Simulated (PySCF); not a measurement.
# SF4 (sulfur tetrafluoride) at HF/6-31G(d) (spherical functions)

Wanted: the charge distribution of SF4 (sulfur tetrafluoride). The job is set up through a Python script.

The results are computed with PySCF 2.14.0.

3 further runs of the same task are left out: 3 set aside as unsound or not needed.

## 1. Starting point

The species is SF4 (5 atoms), meant as a singlet with charge 0. SMILES: `FS(F)(F)F`. The shape is that of a PBE0-D4/def2-TZVP optimisation.

Bond lengths: F1–S2 1.553 Å, S2–F3 1.649 Å, S2–F4 1.649 Å, S2–F5 1.553 Å. Angles: F1–S2–F3 87.6°, F1–S2–F4 87.6°, F1–S2–F5 101.3°, F3–S2–F4 172.5°, F3–S2–F5 87.6°, F4–S2–F5 87.6°.

## 2. The charge distribution at HF/6-31G(d) (spherical functions)

job.py

```python
import numpy
from pyscf import gto, scf, lo

mol = gto.Mole()
mol.atom = [
    ('F', (-0.561200, -0.228000, 1.172800)),
    ('S', (0.064000, -0.357400, -0.243000)),
    ('F', (1.536700, -0.462000, 0.491400)),
    ('F', (-1.440100, -0.077300, -0.858200)),
    ('F', (0.400600, 1.124600, -0.563100)),
]
mol.max_memory = 1860
mol.spin = 0
mol.verbose = 3
mol.basis = '6-31g*'
mol.charge = 0
mol.build()

myscf = scf.RHF(mol)
myscf.conv_tol = 1e-06
myscf.kernel()

energy = myscf.e_tot
print('E = %.10f Eh' % energy)
myscf.analyze()
quad = myscf.quad_moment()
occ = myscf.mo_coeff[:, myscf.mo_occ > 0]
iaos = lo.vec_lowdin(lo.iao.iao(mol, occ), myscf.get_ovlp())
c = iaos.T @ myscf.get_ovlp() @ occ
pop_iao, q_iao = scf.hf.mulliken_pop(lo.iao.reference_mol(mol), (c * myscf.mo_occ[myscf.mo_occ > 0]) @ c.T, numpy.eye(c.shape[0]), verbose=0)
print('IAO charges', numpy.round(q_iao, 4))
```

Launch:

```console
OMP_NUM_THREADS=1 python job.py
```

What values should one expect? Wanted: total energy; dipole moment; HOMO energy; LUMO energy; HOMO–LUMO gap.

Answer, from the run:

At HF/6-31G* (spherical functions):

| quantity | value |
| --- | --- |
| total energy | -795.13588 Eh |
| dipole moment | 0.95 D |
| HOMO energy | -13.63 eV |
| LUMO energy | 2.54 eV |
| HOMO–LUMO gap | 16.16 eV |

**Reading.** Mulliken charges run from -0.52 on F4 to +1.83 on S2; they depend strongly on the basis. The measured dipole moment is 0.63 D (NIST CCCBDB); the computed value is 0.32 D (50 %) too high.

**Sources of the measured values.**

From NIST CCCBDB, for the gas: dipole moment 0.63 D.

Run time: the PySCF run behind this (5 atoms in its input) needed 1.5 s (wall time) on one thread of Arm Neoverse V1. The host was shared, so the time is rough.
